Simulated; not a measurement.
# AlSiH2 (doublet): PBE, r2SCAN, PBE0, B3LYP, wB97M-V, B2PLYP, RPA-PBE over vertical spin and charge gaps, cc-pVTZ

Aim: run AlSiH2 (doublet) with these functionals over vertical spin and charge gaps, and hold them against the top wave-function level at the same points.

The runs use an electronic-structure code, Gaussian basis; cc-pVTZ, all electrons in the functionals, frozen cores in the correlation of double hybrids and RPA.

To be run: PBE, r2SCAN, PBE0, B3LYP, wB97M-V, B2PLYP, RPA-PBE, at charge 0, doublet; charge 0, quartet; charge 1, singlet; charge 1, triplet.

13 further runs of the same task are left out: 8 for a known fault of the program, 5 set aside as unsound or not needed.

**1. The system**

The geometry is a PBE0/def2-TZVP stationary point (not a proven minimum).

4 atoms, charge 0, spin multiplicity 2.

Atoms are counted from 1 here; the program's logs count them from 0.

Bond lengths: Si1–Al2 2.453 Å, Al2–H3 1.595 Å, Al2–H4 1.595 Å. Angles: Si1–Al2–H3 120.0°, Si1–Al2–H4 120.0°, H3–Al2–H4 119.9°.

As a file:

```xyz
4
AlH2Si
Si    0.00000    0.00000    1.27431
Al    0.00000    0.00000   -1.17875
H     0.00000   -1.38061   -1.97687
H     0.00000    1.38061   -1.97687
```

No dispersion term is added; wB97M-V holds VV10 nonlocal correlation. B3LYP takes the VWN-RPA correlation.

The geometry shown and the zero of energy belong to the point charge 0, doublet. The yardstick, UCCSDT(Q), and other wave-function levels (R restricted, U unrestricted, valence and pair active spaces) come from earlier runs.

**2. PBE, charge 0, doublet**

in.yaml reads:

```yaml
crystal:
  periodic: [false, false, false]
  atoms:
    - {symbol: Si, position_ang: [0.000000, 0.000000, 1.274311]}
    - {symbol: Al, position_ang: [0.000000, 0.000000, -1.178752]}
    - {symbol: H, position_ang: [0.000000, -1.380606, -1.976865]}
    - {symbol: H, position_ang: [0.000000, 1.380606, -1.976865]}
basis:
  gaussian: {orbitals: cc-pVTZ}
magnetization: {spin_polarized: true, initial_magnetization: 1}
hamiltonian: {xc: {name: PBE}}
output: {orbitals: {seedname: orbitals}}
```

The run is started by

```console
> dft run in.yaml --threads 2 --pin off --events-out ev --progress --plain --max-ram 15360MiB --backend cuda --devices 0, --max-vram 18GiB
```

The log of the run, shortened:

```text
Functional definition: PBE
  name "PBE"
  cite "Perdew, Burke & Ernzerhof, Phys. Rev. Lett. 77, 3865 (1996) doi:10.1103/PhysRevLett.77.3865"
  parent pbe
[...]
668 factors; their error is unknown
[...]
mean field -14496.53526326 eV, -532.7378448202 hartree, gradient 8.5e-6 eV, S^2 0.880766; 20 other end points of the search recorded, 0 dependent functions left out
reference -14496.53530265 eV, -532.7378462678 hartree; 15, 14 occupied and 81, 82 virtual orbitals, 668 factors
Total energy: -14496.53530265 eV, -532.7378462678 hartree
```

Wall time 9.5 s (1 × H100 (card shared with other runs) with 2 threads of AMD EPYC 7R13, shared host); peak host memory 0.78 GiB.

From the report: ⟨S²⟩ of the determinant 0.881 (pure doublet: 0.75).

**3. PBE, charge 0, quartet**

in.yaml: that of step 2 with these lines changed.

```diff
@@ -9,3 +9,3 @@
   gaussian: {orbitals: cc-pVTZ}
-magnetization: {spin_polarized: true, initial_magnetization: 1}
+magnetization: {spin_polarized: true, initial_magnetization: 3}
 hamiltonian: {xc: {name: PBE}}
```

The command is unchanged.

The log of the run, shortened:

```text
Functional definition: PBE
  name "PBE"
  cite "Perdew, Burke & Ernzerhof, Phys. Rev. Lett. 77, 3865 (1996) doi:10.1103/PhysRevLett.77.3865"
  parent pbe
[...]
668 factors; their error is unknown
[...]
mean field -14496.18046644 eV, -532.7248062777 hartree, gradient 3.8e-5 eV, S^2 3.750991; 0 other end points of the search recorded, 0 dependent functions left out
reference -14496.18050654 eV, -532.7248077514 hartree; 16, 13 occupied and 80, 83 virtual orbitals, 668 factors
Total energy: -14496.18050654 eV, -532.7248077514 hartree
```

Wall time 1.8 s (1 × H100 (card shared with other runs) with 2 threads of AMD EPYC 7R13, shared host); peak host memory 0.77 GiB.

From the report: ⟨S²⟩ of the determinant 3.751 (pure quartet: 3.75).

From charge 0, doublet: +34.2 kJ/mol.

**4. PBE, charge 1, singlet**

in.yaml: that of step 3 with these lines changed.

```diff
@@ -9,3 +9,4 @@
   gaussian: {orbitals: cc-pVTZ}
-magnetization: {spin_polarized: true, initial_magnetization: 3}
+total_charge: 1
+magnetization: {spin_polarized: true, initial_magnetization: 0}
 hamiltonian: {xc: {name: PBE}}
```

The run is started by

```console
> dft run in.yaml --threads 1 --pin off --events-out ev --progress --plain --max-ram 2560MiB --backend cpu
```

The log of the run, shortened:

```text
Functional definition: PBE
  name "PBE"
  cite "Perdew, Burke & Ernzerhof, Phys. Rev. Lett. 77, 3865 (1996) doi:10.1103/PhysRevLett.77.3865"
  parent pbe
[...]
668 factors; their error is unknown
[...]
mean field -14488.56122973 eV, -532.4448044932 hartree, gradient 1.8e-5 eV, S^2 0.593634; 18 other end points of the search recorded, 0 dependent functions left out
reference -14488.56127032 eV, -532.4448059847 hartree; 14, 14 occupied and 82, 82 virtual orbitals, 668 factors
Total energy: -14488.56127032 eV, -532.4448059847 hartree
```

It took 16 s on 1 thread of AMD EPYC 7R13, shared host; peak memory 0.26 GiB.

From the report: ⟨S²⟩ of the determinant 0.594 (pure singlet: 0.00). The determinant is far from a pure spin state, so its energy mixes those of several spin states (harmless only where they are near-degenerate, as at dissociation).

From charge 0, doublet: +769.4 kJ/mol.

**5. PBE, charge 1, triplet**

in.yaml: that of step 4 with these lines changed.

```diff
@@ -10,3 +10,3 @@
 total_charge: 1
-magnetization: {spin_polarized: true, initial_magnetization: 0}
+magnetization: {spin_polarized: true, initial_magnetization: 2}
 hamiltonian: {xc: {name: PBE}}
```

The run is started by

```console
> dft run in.yaml --threads 2 --pin off --events-out ev --progress --plain --max-ram 15360MiB --backend cuda --devices 0, --max-vram 18GiB
```

The log of the run, shortened:

```text
Functional definition: PBE
  name "PBE"
  cite "Perdew, Burke & Ernzerhof, Phys. Rev. Lett. 77, 3865 (1996) doi:10.1103/PhysRevLett.77.3865"
  parent pbe
[...]
668 factors; their error is unknown
[...]
mean field -14488.38023924 eV, -532.4381532152 hartree, gradient 2.1e-5 eV, S^2 2.004952; 10 other end points of the search recorded, 0 dependent functions left out
reference -14488.38028086 eV, -532.4381547446 hartree; 15, 13 occupied and 81, 83 virtual orbitals, 668 factors
Total energy: -14488.38028086 eV, -532.4381547446 hartree
```

Run time: 1.7 s. Hardware: 1 × H100 (card shared with other runs) with 2 threads of AMD EPYC 7R13, shared host; peak host memory 0.78 GiB.

From the report: ⟨S²⟩ of the determinant 2.005 (pure triplet: 2.00).

From charge 0, doublet: +786.8 kJ/mol.

**6. r2SCAN, charge 0, doublet**

in.yaml: that of step 5 with these lines changed.

```diff
@@ -9,5 +9,4 @@
   gaussian: {orbitals: cc-pVTZ}
-total_charge: 1
-magnetization: {spin_polarized: true, initial_magnetization: 2}
-hamiltonian: {xc: {name: PBE}}
-output: {orbitals: {seedname: orbitals}}
+magnetization: {spin_polarized: true, initial_magnetization: 1}
+hamiltonian: {xc: {name: r2SCAN}}
+output: {forces: true}
```

Launched as before.

The log of the run:

```text
Functional definition: r2SCAN
  name "r2SCAN"
  cite "Furness, Kaplan, Ning, Perdew & Sun, J. Phys. Chem. Lett. 11, 8208 (2020) doi:10.1021/acs.jpclett.0c02405"
  cite "Furness, Kaplan, Ning, Perdew & Sun, J. Phys. Chem. Lett. 11, 9248 (2020) doi:10.1021/acs.jpclett.0c03077"
  parent r2scan
  parameter k0 = 0.174
  parameter k1 = 0.065
  parameter a1 = 4.9479
  exchange = r2scan_x(k0 = k0, k1 = k1, a1 = a1)
  correlation = r2scan_c
668 factors; their error is unknown
mean field evaluation 1: about -14501.8931 eV, gradient 9.4e0 eV
mean field evaluation 2: about -14500.7862 eV, gradient 1.3e1 eV
mean field evaluation 4: about -14502.8374 eV, gradient 6.8e-1 eV
mean field evaluation 8: about -14502.8128 eV, gradient 2.3e-2 eV
mean field evaluation 16: about -14502.8128 eV, gradient 3.2e-5 eV
mean field evaluation 32: about -14502.8875 eV, gradient 1.0e-5 eV
mean field evaluation 64: about -14502.1358 eV, gradient 2.6e-1 eV
mean field evaluation 96: about -14502.2393 eV, gradient 3.8e-1 eV
mean field evaluation 128: about -14502.6319 eV, gradient 4.5e0 eV
mean field -14502.88753236 eV, -532.9712864039 hartree, gradient 1.0e-5 eV, S^2 1.204056; 18 other end points of the search recorded, 0 dependent functions left out
the calculation of the forces begins
reference -14502.88754753 eV, -532.9712869614 hartree; 15, 14 occupied and 81, 82 virtual orbitals, 668 factors
WARN: the results are in doubt because the forces break the atoms' symmetry
Total energy: -14502.88754753 eV, -532.9712869614 hartree
Atom 0 at     0.000000     0.000000     1.274311 Å, force     0.000000     0.001993    -0.060281 eV/Å
Atom 1 at     0.000000     0.000000    -1.178752 Å, force    -0.000000     0.009059     0.046246 eV/Å
Atom 2 at     0.000000    -1.380606    -1.976865 Å, force     0.000000    -0.014210     0.002053 eV/Å
Atom 3 at     0.000000     1.380606    -1.976865 Å, force     0.000000     0.003158     0.011982 eV/Å
Dipole moment:    -0.000000    -0.008235     0.046467 e Å
In doubt: the forces break the atoms' symmetry
```

Run time: 10 s. Hardware: 1 × H100 (card shared with other runs) with 2 threads of AMD EPYC 7R13, shared host; peak host memory 0.8 GiB.

From the report: ⟨S²⟩ of the determinant 1.204 (pure doublet: 0.75). The program marks this result as in doubt; its last lines say why.

**7. r2SCAN, charge 0, quartet**

in.yaml: that of step 6 with these lines changed.

```diff
@@ -9,4 +9,3 @@
   gaussian: {orbitals: cc-pVTZ}
-magnetization: {spin_polarized: true, initial_magnetization: 1}
+magnetization: {spin_polarized: true, initial_magnetization: 3}
 hamiltonian: {xc: {name: r2SCAN}}
-output: {forces: true}
```

Same command.

The log of the run, shortened:

```text
Functional definition: r2SCAN
  name "r2SCAN"
  cite "Furness, Kaplan, Ning, Perdew & Sun, J. Phys. Chem. Lett. 11, 8208 (2020) doi:10.1021/acs.jpclett.0c02405"
  cite "Furness, Kaplan, Ning, Perdew & Sun, J. Phys. Chem. Lett. 11, 9248 (2020) doi:10.1021/acs.jpclett.0c03077"
  parent r2scan
[...]
668 factors; their error is unknown
[...]
mean field -14502.63167065 eV, -532.9618836594 hartree, gradient 3.2e-5 eV, S^2 3.751843; 0 other end points of the search recorded, 0 dependent functions left out
reference -14502.63168607 eV, -532.9618842264 hartree; 16, 13 occupied and 80, 83 virtual orbitals, 668 factors
Total energy: -14502.63168607 eV, -532.9618842264 hartree
```

Wall time 2.4 s (1 × H100 (card shared with other runs) with 2 threads of AMD EPYC 7R13, shared host); peak host memory 0.79 GiB.

From the report: ⟨S²⟩ of the determinant 3.752 (pure quartet: 3.75).

From charge 0, doublet: +24.7 kJ/mol.

**8. r2SCAN, charge 1, singlet**

in.yaml: that of step 7 with these lines changed.

```diff
@@ -9,3 +9,5 @@
   gaussian: {orbitals: cc-pVTZ}
-magnetization: {spin_polarized: true, initial_magnetization: 3}
+total_charge: 1
+magnetization: {spin_polarized: true, initial_magnetization: 0}
 hamiltonian: {xc: {name: r2SCAN}}
+output: {forces: true}
```

The run is started by

```console
> dft run in.yaml --threads 1 --pin off --events-out ev --progress --plain --max-ram 2560MiB --backend cpu
```

The log of the run:

```text
Functional definition: r2SCAN
  name "r2SCAN"
  cite "Furness, Kaplan, Ning, Perdew & Sun, J. Phys. Chem. Lett. 11, 8208 (2020) doi:10.1021/acs.jpclett.0c02405"
  cite "Furness, Kaplan, Ning, Perdew & Sun, J. Phys. Chem. Lett. 11, 9248 (2020) doi:10.1021/acs.jpclett.0c03077"
  parent r2scan
  parameter k0 = 0.174
  parameter k1 = 0.065
  parameter a1 = 4.9479
  exchange = r2scan_x(k0 = k0, k1 = k1, a1 = a1)
  correlation = r2scan_c
668 factors; their error is unknown
mean field evaluation 1: about -14493.0503 eV, gradient 1.2e1 eV
mean field evaluation 2: about -14441.5405 eV, gradient 6.0e1 eV
mean field evaluation 4: about -14494.5127 eV, gradient 1.8e0 eV
mean field evaluation 8: about -14494.5194 eV, gradient 2.6e-2 eV
mean field evaluation 16: about -14494.6112 eV, gradient 7.2e-1 eV
mean field evaluation 32: about -14494.6164 eV, gradient 2.9e-1 eV
mean field evaluation 64: about -14491.4007 eV, gradient 7.4e0 eV
mean field evaluation 96: about -14494.2681 eV, gradient 3.8e0 eV
mean field evaluation 128: about -14494.7768 eV, gradient 1.2e0 eV
mean field -14494.80137340 eV, -532.6741255432 hartree, gradient 1.0e-5 eV, S^2 0.737089; 16 other end points of the search recorded, 0 dependent functions left out
the calculation of the forces begins
reference -14494.80138929 eV, -532.6741261270 hartree; 14, 14 occupied and 82, 82 virtual orbitals, 668 factors
Total energy: -14494.80138929 eV, -532.6741261270 hartree
Atom 0 at     0.000000     0.000000     1.274311 Å, force     0.000000     0.000000     0.871525 eV/Å
Atom 1 at     0.000000     0.000000    -1.178752 Å, force    -0.000001    -0.000000    -1.756188 eV/Å
Atom 2 at     0.000000    -1.380606    -1.976865 Å, force     0.000000    -0.027694     0.442331 eV/Å
Atom 3 at     0.000000     1.380606    -1.976865 Å, force     0.000000     0.027694     0.442331 eV/Å
Dipole moment:    -0.000000    -0.000000     0.427346 e Å
```

Wall time 38 s (1 thread of AMD EPYC 7R13, shared host); peak memory 0.26 GiB.

From the report: ⟨S²⟩ of the determinant 0.737 (pure singlet: 0.00). The determinant is far from a pure spin state, so its energy mixes those of several spin states (harmless only where they are near-degenerate, as at dissociation).

From charge 0, doublet: +780.2 kJ/mol.

**9. r2SCAN, charge 1, triplet**

in.yaml: that of step 8 with these lines changed.

```diff
@@ -10,4 +10,3 @@
 total_charge: 1
-magnetization: {spin_polarized: true, initial_magnetization: 0}
+magnetization: {spin_polarized: true, initial_magnetization: 2}
 hamiltonian: {xc: {name: r2SCAN}}
-output: {forces: true}
```

The run is started by

```console
> dft run in.yaml --threads 2 --pin off --events-out ev --progress --plain --max-ram 15360MiB --backend cuda --devices 0, --max-vram 18GiB
```

The log of the run, shortened:

```text
Functional definition: r2SCAN
  name "r2SCAN"
  cite "Furness, Kaplan, Ning, Perdew & Sun, J. Phys. Chem. Lett. 11, 8208 (2020) doi:10.1021/acs.jpclett.0c02405"
  cite "Furness, Kaplan, Ning, Perdew & Sun, J. Phys. Chem. Lett. 11, 9248 (2020) doi:10.1021/acs.jpclett.0c03077"
  parent r2scan
[...]
668 factors; their error is unknown
[...]
mean field -14494.67651318 eV, -532.6695370149 hartree, gradient 2.6e-5 eV, S^2 2.008736; 4 other end points of the search recorded, 0 dependent functions left out
reference -14494.67652938 eV, -532.6695376101 hartree; 15, 13 occupied and 81, 83 virtual orbitals, 668 factors
Total energy: -14494.67652938 eV, -532.6695376101 hartree
```

Wall time 1.7 s (1 × H100 (card shared with other runs) with 2 threads of AMD EPYC 7R13, shared host); peak host memory 0.8 GiB.

From the report: ⟨S²⟩ of the determinant 2.009 (pure triplet: 2.00).

From charge 0, doublet: +792.2 kJ/mol.

**10. PBE0, charge 0, doublet**

in.yaml: that of step 9 with these lines changed.

```diff
@@ -9,4 +9,4 @@
   gaussian: {orbitals: cc-pVTZ}
-total_charge: 1
-magnetization: {spin_polarized: true, initial_magnetization: 2}
-hamiltonian: {xc: {name: r2SCAN}}
+magnetization: {spin_polarized: true, initial_magnetization: 1}
+hamiltonian: {xc: {name: PBE0}}
+output: {forces: true, orbitals: {seedname: orbitals}}
```

Launched as before.

The log of the run, shortened:

```text
Functional definition: PBE0
  name "PBE0"
  cite "Adamo & Barone, J. Chem. Phys. 110, 6158 (1999) doi:10.1063/1.478522"
  cite "Perdew, Burke & Ernzerhof, Phys. Rev. Lett. 77, 3865 (1996) doi:10.1103/PhysRevLett.77.3865"
  parent pbe
[...]
689 factors; their error is unknown
[...]
mean field -14497.95293701 eV, -532.7899433697 hartree, gradient 2.4e-6 eV, S^2 0.965226; 5 other end points of the search recorded, 0 dependent functions left out
[...]
WARN: the results are in doubt because the forces break the atoms' symmetry
[...]
Total energy: -14497.95296675 eV, -532.7899444626 hartree
Atom 0 at     0.000000     0.000000     1.274311 Å, force     0.000000     0.001286     0.026114 eV/Å
Atom 1 at     0.000000     0.000000    -1.178752 Å, force    -0.000000    -0.010545     0.015063 eV/Å
Atom 2 at     0.000000    -1.380606    -1.976865 Å, force     0.000000    -0.026058    -0.019055 eV/Å
Atom 3 at     0.000000     1.380606    -1.976865 Å, force     0.000000     0.035317    -0.022123 eV/Å
Dipole moment:    -0.000000     0.004347     0.061024 e Å
In doubt: the forces break the atoms' symmetry
```

Run time: 2.4 s. Hardware: 1 × H100 (card shared with other runs) with 2 threads of AMD EPYC 7R13, shared host; peak host memory 0.81 GiB.

From the report: ⟨S²⟩ of the determinant 0.965 (pure doublet: 0.75). The program marks this result as in doubt; its last lines say why.

**11. PBE0, charge 0, quartet**

in.yaml: that of step 10 with these lines changed.

```diff
@@ -9,4 +9,4 @@
   gaussian: {orbitals: cc-pVTZ}
-magnetization: {spin_polarized: true, initial_magnetization: 1}
+magnetization: {spin_polarized: true, initial_magnetization: 3}
 hamiltonian: {xc: {name: PBE0}}
-output: {forces: true, orbitals: {seedname: orbitals}}
+output: {orbitals: {seedname: orbitals}}
```

Launched as before.

The log of the run, shortened:

```text
Functional definition: PBE0
  name "PBE0"
  cite "Adamo & Barone, J. Chem. Phys. 110, 6158 (1999) doi:10.1063/1.478522"
  cite "Perdew, Burke & Ernzerhof, Phys. Rev. Lett. 77, 3865 (1996) doi:10.1103/PhysRevLett.77.3865"
  parent pbe
[...]
689 factors; their error is unknown
[...]
mean field -14497.61429737 eV, -532.7774985923 hartree, gradient 7.1e-5 eV, S^2 3.751302; 0 other end points of the search recorded, 0 dependent functions left out
reference -14497.61432774 eV, -532.7774997086 hartree; 16, 13 occupied and 80, 83 virtual orbitals, 689 factors
Total energy: -14497.61432774 eV, -532.7774997086 hartree
```

Run time: 1.8 s. Hardware: 1 × H100 (card shared with other runs) with 2 threads of AMD EPYC 7R13, shared host; peak host memory 0.79 GiB.

From the report: ⟨S²⟩ of the determinant 3.751 (pure quartet: 3.75).

From charge 0, doublet: +32.7 kJ/mol.

**12. PBE0, charge 1, singlet**

in.yaml: that of step 11 with these lines changed.

```diff
@@ -9,4 +9,5 @@
   gaussian: {orbitals: cc-pVTZ}
-magnetization: {spin_polarized: true, initial_magnetization: 3}
+total_charge: 1
+magnetization: {spin_polarized: true, initial_magnetization: 0}
 hamiltonian: {xc: {name: PBE0}}
-output: {orbitals: {seedname: orbitals}}
+output: {forces: true, orbitals: {seedname: orbitals}}
```

The run is started by

```console
> dft run in.yaml --threads 1 --pin off --events-out ev --progress --plain --max-ram 2560MiB --backend cpu
```

The log of the run, shortened:

```text
Functional definition: PBE0
  name "PBE0"
  cite "Adamo & Barone, J. Chem. Phys. 110, 6158 (1999) doi:10.1063/1.478522"
  cite "Perdew, Burke & Ernzerhof, Phys. Rev. Lett. 77, 3865 (1996) doi:10.1103/PhysRevLett.77.3865"
  parent pbe
[...]
689 factors; their error is unknown
[...]
mean field -14489.92217743 eV, -532.4948183985 hartree, gradient 1.6e-5 eV, S^2 0.614945; 8 other end points of the search recorded, 0 dependent functions left out
[...]
Total energy: -14489.92220811 eV, -532.4948195259 hartree
Atom 0 at     0.000000     0.000000     1.274311 Å, force    -0.000000     0.000000     1.029040 eV/Å
Atom 1 at     0.000000     0.000000    -1.178752 Å, force     0.000000     0.000000    -1.935657 eV/Å
Atom 2 at     0.000000    -1.380606    -1.976865 Å, force    -0.000000    -0.032369     0.453308 eV/Å
Atom 3 at     0.000000     1.380606    -1.976865 Å, force    -0.000000     0.032369     0.453308 eV/Å
Dipole moment:     0.000000    -0.000000     0.478458 e Å
```

It took 13 s on 1 thread of AMD EPYC 7R13, shared host; peak memory 0.26 GiB.

From the report: ⟨S²⟩ of the determinant 0.615 (pure singlet: 0.00). The determinant is far from a pure spin state, so its energy mixes those of several spin states (harmless only where they are near-degenerate, as at dissociation).

From charge 0, doublet: +774.9 kJ/mol.

**13. PBE0, charge 1, triplet**

in.yaml: that of step 12 with these lines changed.

```diff
@@ -10,4 +10,4 @@
 total_charge: 1
-magnetization: {spin_polarized: true, initial_magnetization: 0}
+magnetization: {spin_polarized: true, initial_magnetization: 2}
 hamiltonian: {xc: {name: PBE0}}
-output: {forces: true, orbitals: {seedname: orbitals}}
+output: {orbitals: {seedname: orbitals}}
```

The run is started by

```console
> dft run in.yaml --threads 2 --pin off --events-out ev --progress --plain --max-ram 15360MiB --backend cuda --devices 0, --max-vram 18GiB
```

The log of the run, shortened:

```text
Functional definition: PBE0
  name "PBE0"
  cite "Adamo & Barone, J. Chem. Phys. 110, 6158 (1999) doi:10.1063/1.478522"
  cite "Perdew, Burke & Ernzerhof, Phys. Rev. Lett. 77, 3865 (1996) doi:10.1103/PhysRevLett.77.3865"
  parent pbe
[...]
689 factors; their error is unknown
[...]
mean field -14489.72949043 eV, -532.4877372819 hartree, gradient 7.7e-6 eV, S^2 2.005790; 1 other end points of the search recorded, 0 dependent functions left out
reference -14489.72952176 eV, -532.4877384332 hartree; 15, 13 occupied and 81, 83 virtual orbitals, 689 factors
Total energy: -14489.72952176 eV, -532.4877384332 hartree
```

Run time: 1.4 s. Hardware: 1 × H100 (card shared with other runs) with 2 threads of AMD EPYC 7R13, shared host; peak host memory 0.8 GiB.

From the report: ⟨S²⟩ of the determinant 2.006 (pure triplet: 2.00).

From charge 0, doublet: +793.4 kJ/mol.

**14. B3LYP, charge 0, doublet**

in.yaml: that of step 13 with these lines changed.

```diff
@@ -9,5 +9,3 @@
   gaussian: {orbitals: cc-pVTZ}
-total_charge: 1
-magnetization: {spin_polarized: true, initial_magnetization: 2}
-hamiltonian: {xc: {name: PBE0}}
-output: {orbitals: {seedname: orbitals}}
+magnetization: {spin_polarized: true, initial_magnetization: 1}
+hamiltonian: {xc: {name: B3LYP}}
```

The command is unchanged.

The log of the run, shortened:

```text
Functional definition: B3LYP
  name "B3LYP"
  cite "Stephens, Devlin, Chabalowski & Frisch, J. Phys. Chem. 98, 11623 (1994) doi:10.1021/j100096a001"
  cite "Becke, Phys. Rev. A 38, 3098 (1988) doi:10.1103/PhysRevA.38.3098"
  cite "Lee, Yang & Parr, Phys. Rev. B 37, 785 (1988) doi:10.1103/PhysRevB.37.785"
  cite "Vosko, Wilk & Nusair, Can. J. Phys. 58, 1200 (1980) doi:10.1139/p80-159"
[...]
689 factors; their error is unknown
[...]
mean field -14505.71009767 eV, -533.0750137659 hartree, gradient 9.9e-6 eV, S^2 0.753740; 4 other end points of the search recorded, 0 dependent functions left out
reference -14505.71033274 eV, -533.0750224046 hartree; 15, 14 occupied and 81, 82 virtual orbitals, 689 factors
Total energy: -14505.71033274 eV, -533.0750224046 hartree
```

Run time: 2.3 s. Hardware: 1 × H100 (card shared with other runs) with 2 threads of AMD EPYC 7R13, shared host; peak host memory 0.8 GiB.

From the report: ⟨S²⟩ of the determinant 0.754 (pure doublet: 0.75).

[end of part 1 of 3]
